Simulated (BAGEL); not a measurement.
**B3LYP/6-31G(d) (density fitting with qzvpp-jkfit, spherical functions) run of H2O2 (SMILES OO)**

Aim: the energy change on altering one bond length of H2O2 at B3LYP/6-31G* (density fitting with qzvpp-jkfit, spherical functions), from 2 runs. 

The calculation is run with BAGEL 1.2.2.

2 further runs of the same task are left out: 2 set aside as unsound or not needed.

**What is known from experiment.**

Hydrogen peroxide is a twisted chain in which a single O–O bond joins two hydroxyl groups turned out of a common plane. In the gas the O–O bond is 1.4518 ± 0.0006 Å long and the O–H bond 0.962 ± 0.001 Å, with an H–O–O angle of 100.0 ± 0.1° and a dihedral angle of 113.7 ± 0.2° [2]. These are equilibrium parameters, fitted to the rotational constants of HOOH, HOOD and DOOD after coupled-cluster corrections for vibration [2]. They can be compared directly with a computed minimum, though they are not wholly independent of theory.

The measured rotational constants describe the vibrating molecule. For the ground state of HOOH, A, B and C are 301730.35, 26168.41 and 25158.11 MHz, and for DOOD 165084.51, 23328.73 and 22018.50 MHz, all quoted from earlier work [2]. Vibrational averaging places them below the constants of the static equilibrium structure, so a calculation at the minimum should give larger ones.

The two hydroxyl groups can also tunnel through the trans barrier between mirror-image forms, which splits the ground state. In HOOD, studied by submillimetre and far-infrared spectroscopy in a flowing gas of mixed isotopologues at room temperature, the splitting is 173461.54 ± 0.02 MHz [2], or roughly 6 cm⁻¹. The fit includes interaction between the two sublevels and gives each its own constants: A, B and C are 212836.71, 24848.38 and 23397.99 MHz in the lower, and 212665.34, 24812.97 and 23447.92 MHz in the upper, with fit uncertainties below 0.1 MHz [2]. A static calculation has no such splitting; it appears only when the torsional motion is solved on the potential. It also depends strongly on isotope, and in HOOH is roughly twice as large.

The infrared bands belong to H₂O₂ in ices and are doubtful as frequencies of the free molecule. After electron-irradiated water ice had been warmed to 170 K and most of the water had sublimed, the residue showed the asymmetric bend at 1389 cm⁻¹, the symmetric bend at 1454 cm⁻¹ and their combination at 2848 cm⁻¹ [3]. In the crystalline water ice at 12 K the combination band lay at 2851 ± 2 cm⁻¹ and was about 45 cm⁻¹ wide [3]. Hydrogen bonding stiffens the bends, the asymmetric one most, and so puts them well above their gas-phase positions. H₂¹⁸O₂, formed at 10 K in an ice grown from acetylene, ¹⁸O₂ and hydrogen atoms, absorbed at 832 and 1384 cm⁻¹ in reflection–absorption spectra [1]; the lower band is probably the O–O stretch.

Sources

[1] "Formation of complex molecules in translucent clouds: Acetaldehyde, vinyl alcohol, ketene, and ethanol via nonenergetic processing of C2H2 ice" (2020, arXiv:2002.06971)
[2] "Accidental Interaction in the Torsional Spectrum of Singly Deuterated Hydrogen Peroxide HOOD" (2021, arXiv:2105.09186)
[3] "Formation of Hydrogen, Oxygen, and Hydrogen Peroxide in Electron Irradiated Crystalline Water Ice" (2005, arXiv:astro-ph/0511548)

This is context; the session makes no direct comparison.

**1. Starting point**

H2O2: 4 atoms, total charge 0, spin state singlet. As SMILES, `OO`. The shape is that of a PBE0-D4/def2-TZVP optimisation.

Bond lengths: O1–O2 1.426 Å, O1–H3 0.965 Å, O2–H4 0.965 Å. Angles: O1–O2–H4 101.1°, O2–O1–H3 101.1°.

**2. The energy at B3LYP/6-31G(d) (density fitting with qzvpp-jkfit, spherical functions)**

File input.json:

```json
{ "bagel" : [

{
  "title" : "molecule",
  "basis" : "6-31gs.json",
  "df_basis" : "qzvpp-jkfit",
  "angstrom" : true,
  "geometry" : [
    { "atom" : "O", "xyz" : [   -0.486800,   -0.581100,    0.030600 ] },
    { "atom" : "O", "xyz" : [    0.048300,    0.728400,    0.206900 ] },
    { "atom" : "H", "xyz" : [    0.186400,   -1.117000,    0.467400 ] },
    { "atom" : "H", "xyz" : [    0.252100,    0.969800,   -0.704900 ] }
  ]
},
{ "title" : "ks", "xc_func" : "b3lyp" },
{ "title" : "print", "file" : "orbitals.molden", "orbitals" : true }

]}
```

The basis set 6-31G* is read from a file made from the Basis Set Exchange's data (not shown).

Command:

```sh
$ BAGEL_NUM_THREADS=1 BAGEL input.json > input.out
```

What it wrote:

```text
* using 1 threads per process

  ===============================================================
  ===============================================================

  *** Geometry ***

  { "atom" : "O", "xyz" : [     -0.919919,     -1.098120,      0.057826 ] },
  { "atom" : "O", "xyz" : [      0.091274,      1.376477,      0.390984 ] },
  { "atom" : "H", "xyz" : [      0.352245,     -2.110824,      0.883258 ] },
  { "atom" : "H", "xyz" : [      0.476400,      1.832656,     -1.332068 ] },

  Number of auxiliary basis functions:      190

  Since a DF basis is specified, we compute 2- and 3-index integrals:
    o Being stored without compression. Storage requirement is 0.002 GB

  Number of basis functions:       32
  Number of electrons      :       18

    * METHOD: MOLECULE                             0.02

  *** Kohn-Sham DFT ***

    * Removing 5234 points whose weight is below 1.00e-10
    * Grid points: 54390

  === Nuclear Repulsion ===
    37.2831187737

       - DIIS with orbital gradients will be used.

  === KS iteration (b3lyp / 6-31gs.json) ===
      0       -141.23953216          0.21906692           0.05
      1       -140.06044579          0.25450921           0.04
      2       -146.21943687          0.20738796           0.04
      3       -151.37062340          0.04294626           0.04
      4       -151.49056501          0.02459002           0.04
      5       -151.51199184          0.01613434           0.04
      6       -151.52815596          0.00353514           0.04
      7       -151.52919293          0.00023824           0.04
      8       -151.52919793          0.00004516           0.04
      9       -151.52919804          0.00000358           0.04
     10       -151.52919804          0.00000144           0.04
     11       -151.52919804          0.00000037           0.04
     12       -151.52919804          0.00000029           0.04
     13       -151.52919804          0.00000004           0.04
     14       -151.52919804          0.00000002           0.04
     15       -151.52919804          0.00000000           0.04
    * SCF iteration converged.

    * Permanent dipole moment:
           (   -0.631069,     0.211896,     0.341783) a.u.

    * METHOD: KS                                   0.80

    * METHOD: PRINT                                0.00

  ===============================================================
```

It took 0.99 s on 1 thread of Arm Neoverse V2, shared host; peak memory 0.11 GiB.

**3. The distorted shape**

File calc.json:

```json
{ "bagel": [

{
  "title": "molecule",
  "basis": "6-31gs.json",
  "df_basis": "qzvpp-jkfit",
  "angstrom": true,
  "geometry": [
    { "atom": "O", "xyz": [   -1.025388,   -0.152357,   -0.318858 ] },
    { "atom": "O", "xyz": [   -0.490288,    1.157143,   -0.142558 ] },
    { "atom": "H", "xyz": [    0.186400,   -1.117000,    0.467400 ] },
    { "atom": "H", "xyz": [   -0.286488,    1.398543,   -1.054358 ] }
  ]
},
{
  "title": "ks",
  "xc_func": "b3lyp",
  "charge": 0
},
{
  "title": "print",
  "file": "orbitals.molden",
  "orbitals": true
}

]}
```

The basis set 6-31G* is read from a file made from the Basis Set Exchange's data (not shown).

Command:

```sh
$ BAGEL_NUM_THREADS=1 BAGEL calc.json > calc.out
```

What it wrote:

```text
* using 1 threads per process

  ===============================================================
  ===============================================================

  *** Geometry ***

  { "atom" : "O", "xyz" : [     -1.937702,     -0.287913,     -0.602554 ] },
  { "atom" : "O", "xyz" : [     -0.926510,      2.186683,     -0.269396 ] },
  { "atom" : "H", "xyz" : [      0.352245,     -2.110824,      0.883258 ] },
  { "atom" : "H", "xyz" : [     -0.541384,      2.642863,     -1.992448 ] },

  Number of auxiliary basis functions:      190

  Since a DF basis is specified, we compute 2- and 3-index integrals:
    o Being stored without compression. Storage requirement is 0.002 GB

  Number of basis functions:       32
  Number of electrons      :       18

    * METHOD: MOLECULE                             0.02

  *** Kohn-Sham DFT ***

    * Removing 4477 points whose weight is below 1.00e-10
    * Grid points: 55147

  === Nuclear Repulsion ===
    34.7526964789

       - DIIS with orbital gradients will be used.

  === KS iteration (b3lyp / 6-31gs.json) ===
      0       -140.32258626          0.20698066           0.06
      1       -136.83247251          0.28312570           0.05
      2       -143.31696880          0.24675154           0.04
      3       -150.85977758          0.06085902           0.04
      4       -150.46445280          0.09618860           0.05
      5       -151.40141515          0.00848081           0.05
      6       -151.40567874          0.00581021           0.05
      7       -151.40908844          0.00117999           0.05
      8       -151.40906103          0.00128644           0.04
      9       -151.40920065          0.00047853           0.04
     10       -151.40922164          0.00003514           0.04
     11       -151.40922179          0.00000843           0.04
     12       -151.40922179          0.00000271           0.04
     13       -151.40922179          0.00000025           0.04
     14       -151.40922179          0.00000013           0.04
     15       -151.40922179          0.00000002           0.04
     16       -151.40922179          0.00000002           0.05
     17       -151.40922179          0.00000001           0.04
    * SCF iteration converged.

    * Permanent dipole moment:
           (   -0.552528,    -0.045190,     0.422142) a.u.

    * METHOD: KS                                   0.92

    * METHOD: PRINT                                0.00

  ===============================================================
```

It took 1.1 s on 1 thread of Arm Neoverse V2, shared host; peak memory 0.11 GiB.

**4. Outcome**

At B3LYP/6-31G* (density fitting with qzvpp-jkfit, spherical functions):

| quantity | value |
| --- | --- |
| first shape: total energy | -151.52920 Eh |
| first shape: dipole moment | 1.90 D |
| first shape: HOMO energy | -7.31 eV |
| first shape: LUMO energy | 1.13 eV |
| first shape: HOMO–LUMO gap | 8.45 eV |
| distorted shape: total energy | -151.40922 Eh |
| distorted shape: dipole moment | 1.77 D |
| distorted shape: HOMO energy | -7.33 eV |
| distorted shape: LUMO energy | -3.43 eV |
| distorted shape: HOMO–LUMO gap | 3.90 eV |
| energy change with the O1–H3 bond stretched from 0.965 to 1.737 Å | 3.265 eV |

What this shows: One bond (distorted shape) is far stretched, which a spin-restricted single reference describes badly; a broken-symmetry solution may lie lower. With the O1–H3 bond stretched from 0.965 to 1.737 Å the energy rises by 3.26 eV (75 kcal/mol). The first shape isn't relaxed at this level, so the change isn't measured from a minimum. A restricted reference can't describe the breaking bond well at this length.
